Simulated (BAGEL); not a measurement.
**B3LYP/def2-TZVPP (density fitting with qzvpp-jkfit) run of O3 (ozone)**

What is the energy change on altering one bond length of O3 (ozone) at B3LYP/def2-TZVPP (density fitting with qzvpp-jkfit)? 

Program for the calculation: BAGEL 1.2.2.

9 further runs of the same task are left out: 3 that didn't finish, 6 set aside as unsound or not needed.

**Experimental background.**

From NIST CCCBDB, for the gas: dipole moment 0.53 D.

The runs below are set against these values where they give the same quantity.

**1. The structure to begin with**

The species is O3 (3 atoms), meant as a singlet with charge 0. As SMILES, `O=[O+][O-]`. The coordinates come from a PBE0-D4/def2-TZVP relaxation.

Bond lengths: O1–O2 1.238 Å, O2–O3 1.238 Å. Angles: O1–O2–O3 118.4°.

**2. A single-point energy at B3LYP/def2-TZVPP (density fitting with qzvpp-jkfit)**

File dft.json:

```json
{ "bagel": [

{
  "title": "molecule",
  "basis": "tzvpp",
  "df_basis": "qzvpp-jkfit",
  "angstrom": true,
  "geometry": [
    { "atom": "O", "xyz": [       0.848700,      -0.535900,       0.409500 ] },
    { "atom": "O", "xyz": [      -0.228900,      -0.317600,      -0.159400 ] },
    { "atom": "O", "xyz": [      -0.619800,       0.853500,      -0.250100 ] }
  ]
},

{
  "title": "ks",
  "xc_func": "b3lyp"
},

{
  "title": "print",
  "file": "orbitals.molden",
  "orbitals": true
}

]}
```

Started as:

```bash
$ BAGEL_NUM_THREADS=1 BAGEL dft.json > dft.out
```

Standard output:

```text
* using 1 threads per process

  ===============================================================
  ===============================================================

  *** Geometry ***

  { "atom" : "O", "xyz" : [      1.603811,     -1.012704,      0.773843 ] },
  { "atom" : "O", "xyz" : [     -0.432558,     -0.600177,     -0.301222 ] },
  { "atom" : "O", "xyz" : [     -1.171252,      1.612881,     -0.472621 ] },

  Number of auxiliary basis functions:      231

  Since a DF basis is specified, we compute 2- and 3-index integrals:
    o Being stored without compression. Storage requirement is 0.016 GB

  Number of basis functions:       93
  Number of electrons      :       24

    * METHOD: MOLECULE                             0.14

  *** Kohn-Sham DFT ***

    * Removing 3869 points whose weight is below 1.00e-10
    * Grid points: 40849

  === Nuclear Repulsion ===
    70.6416483284

       - DIIS with orbital gradients will be used.

  === KS iteration (b3lyp / tzvpp) ===
      0       -200.17046058          0.21124650           0.19
      1       -201.89490648          0.17780765           0.13
      2       -207.72203195          0.22563573           0.12
      3       -224.20753096          0.05620851           0.12
      4       -223.46665292          0.08018950           0.12
      5       -224.93149480          0.04501677           0.12
      6       -225.16585238          0.03358443           0.12
      7       -225.48696908          0.00849322           0.15
      8       -225.51137714          0.00126301           0.17
      9       -225.51169624          0.00034825           0.14
     10       -225.51172842          0.00004656           0.15
     11       -225.51172920          0.00001082           0.17
     12       -225.51172923          0.00000686           0.15
     13       -225.51172924          0.00000137           0.14
     14       -225.51172924          0.00000026           0.13
     15       -225.51172924          0.00000012           0.13
     16       -225.51172924          0.00000003           0.14
     17       -225.51172924          0.00000002           0.14
     18       -225.51172924          0.00000000           0.14
    * SCF iteration converged.

    * Permanent dipole moment:
           (    0.146203,     0.202837,     0.101809) a.u.

    * METHOD: KS                                   2.93

    * METHOD: PRINT                                0.03

  ===============================================================
```

It took 3.6 s on 1 thread of Intel Xeon Platinum 8488C (Sapphire Rapids), shared host; peak memory 0.2 GiB.

**3. The distorted shape, same level**

File job.json:

```json
{ "bagel" : [

{
  "title" : "molecule",
  "basis" : "tzvpp",
  "df_basis" : "qzvpp-jkfit",
  "angstrom" : "true",
  "geometry" : [
    { "atom" : "O", "xyz" : [    1.317788,   -1.941243,    0.518342 ] },
    { "atom" : "O", "xyz" : [    0.240188,   -1.722943,   -0.050558 ] },
    { "atom" : "O", "xyz" : [   -0.619800,    0.853500,   -0.250100 ] }
  ]
},
{
  "title" : "ks",
  "xc_func" : "b3lyp"
},
{
  "title" : "print",
  "file" : "orbitals.molden",
  "orbitals" : "true"
}

]}
```

Started as:

```bash
$ BAGEL_NUM_THREADS=1 BAGEL job.json > job.out
```

Standard output:

```text
* using 1 threads per process

  ===============================================================
  ===============================================================

  *** Geometry ***

  { "atom" : "O", "xyz" : [      2.490258,     -3.668418,      0.979524 ] },
  { "atom" : "O", "xyz" : [      0.453890,     -3.255890,     -0.095541 ] },
  { "atom" : "O", "xyz" : [     -1.171252,      1.612881,     -0.472621 ] },

  Number of auxiliary basis functions:      231

  Since a DF basis is specified, we compute 2- and 3-index integrals:
    o Being stored without compression. Storage requirement is 0.016 GB

  Number of basis functions:       93
  Number of electrons      :       24

    * METHOD: MOLECULE                             0.09

  *** Kohn-Sham DFT ***

    * Removing 2680 points whose weight is below 1.00e-10
    * Grid points: 42038

  === Nuclear Repulsion ===
    49.5067810838

       - DIIS with orbital gradients will be used.

  === KS iteration (b3lyp / tzvpp) ===
      0       -191.74008171          0.18682726           0.17
      1       -157.90977252          0.13897351           0.15
      2       -185.01348820          0.19239221           0.15
      3       -200.28453537          0.11376045           0.13
      4       -221.74324449          0.07105402           0.14
      5       -217.15365486          0.08567287           0.14
      6       -222.85494118          0.04275050           0.12
      7       -223.39991856          0.04339532           0.12
      8       -223.21506357          0.05627683           0.12
      9       -223.64805095          0.04091596           0.12
     10       -223.73640688          0.04058636           0.12
     11       -223.68576496          0.04248533           0.12
     12       -214.03993905          0.09125270           0.12
     13       -223.05693064          0.03623856           0.11
     14       -223.63256459          0.04001071           0.12
     15       -223.64950423          0.03854196           0.14
     16       -223.74012505          0.03722232           0.13
     17       -223.55073246          0.04063602           0.12
     18       -223.56401515          0.04061427           0.14
     19       -213.70239505          0.09398850           0.15
     20       -222.94862915          0.03869075           0.14
     21       -223.47329024          0.04871325           0.15
     22       -223.79316174          0.03600527           0.15
     23       -223.71953774          0.03917330           0.14
     24       -223.70602457          0.03801580           0.14
     25       -223.65066332          0.03917267           0.14
     26       -213.46698875          0.09710287           0.14
     27       -222.91585952          0.03953398           0.14
     28       -225.10170260          0.02414123           0.14
     29       -224.19303476          0.03935665           0.14
     30       -223.74585204          0.05004639           0.15
     31       -223.94945989          0.04091594           0.14
     32       -224.19564666          0.04062461           0.14
     33       -223.23166047          0.04353773           0.14
     34       -223.96154041          0.04100324           0.14
     35       -223.76695561          0.04090499           0.14
     36       -223.70507677          0.03947532           0.15
     37       -223.65244552          0.04231594           0.15
     38       -223.65545353          0.04199697           0.16
     39       -203.07719359          0.10449394           0.16
     40       -222.99285257          0.05304961           0.15
     41       -223.09789580          0.05156932           0.16
     42       -223.97047311          0.04598845           0.15
     43       -223.31982554          0.04329658           0.16
     44       -223.31351781          0.04159444           0.16
     45       -223.72449841          0.03947553           0.16
     46       -225.03297370          0.02803377           0.15
     47       -223.69251182          0.04584487           0.15
     48       -224.98277616          0.02893956           0.16
     49       -225.09241848          0.02499927           0.15
     50       -224.69856360          0.03776652           0.13
     51       -223.95902151          0.04652817           0.11
     52       -223.94903656          0.04711128           0.11
     53       -223.79273966          0.04713109           0.12
     54       -224.09389422          0.04108062           0.15
     55       -225.24995879          0.01656320           0.12
     56       -224.59257824          0.04013512           0.16
     57       -224.87598538          0.03146124           0.15
     58       -223.37840211          0.04522849           0.17
     59       -223.66715995          0.04634463           0.17
     60       -224.58732521          0.03844725           0.16
     61       -225.29120097          0.01131283           0.16
     62       -224.15155240          0.04161007           0.16
     63       -223.65638215          0.05079276           0.15
     64       -225.31605091          0.00744011           0.15
     65       -225.32639263          0.00289684           0.15
     66       -225.33115865          0.00081027           0.15
     67       -225.33102283          0.00108993           0.17
     68       -225.33087596          0.00118723           0.14
     69       -225.33181527          0.00010207           0.14
     70       -225.33180901          0.00016070           0.12
     71       -225.33182499          0.00004241           0.13
     72       -225.33182603          0.00001033           0.12
     73       -225.33182611          0.00000212           0.15
     74       -225.33182611          0.00000021           0.16
     75       -225.33182611          0.00000056           0.15
     76       -225.33182611          0.00000007           0.15
     77       -225.33182611          0.00000002           0.14
     78       -225.33182611          0.00000002           0.13
     79       -225.33182611          0.00000002           0.16
     80       -225.33182611          0.00000002           0.17
     81       -225.33182611          0.00000003           0.15
     82       -225.33182611          0.00000004           0.11
     83       -225.33182611          0.00000002           0.12
     84       -225.33182611          0.00000002           0.14
     85       -225.33182611          0.00000001           0.14
    * SCF iteration converged.

    * Permanent dipole moment:
           (   -0.336429,     0.688717,    -0.111873) a.u.

    * METHOD: KS                                  12.49

    * METHOD: PRINT                                0.01

  ===============================================================
```

Run time: 13 s. Hardware: 1 thread of Intel Xeon Platinum 8488C (Sapphire Rapids), shared host; peak memory 0.2 GiB.

**4. Results**

At B3LYP/def2-TZVPP (density fitting with qzvpp-jkfit):

| quantity | value |
| --- | --- |
| first shape: total energy | -225.51173 Eh |
| first shape: dipole moment | 0.69 D |
| first shape: HOMO energy | -9.41 eV |
| first shape: LUMO energy | -5.14 eV |
| first shape: HOMO–LUMO gap | 4.27 eV |
| distorted shape: total energy | -225.33183 Eh |
| distorted shape: dipole moment | 1.97 D |
| distorted shape: HOMO energy | -8.29 eV |
| distorted shape: LUMO energy | -7.09 eV |
| distorted shape: HOMO–LUMO gap | 1.20 eV |
| energy change with the O2–O3 bond stretched from 1.238 to 2.724 Å | 4.895 eV |

One bond (distorted shape) is far stretched, which a spin-restricted single reference describes badly; a broken-symmetry solution may lie lower. With the O2–O3 bond stretched from 1.238 to 2.724 Å the energy rises by 4.90 eV (113 kcal/mol). The first shape isn't relaxed at this level, so the change isn't measured from a minimum. A restricted reference can't describe the breaking bond well at this length. Experiment gives 0.53 D for the dipole moment (NIST CCCBDB), so the computed value is 0.16 D (29 %) too high.
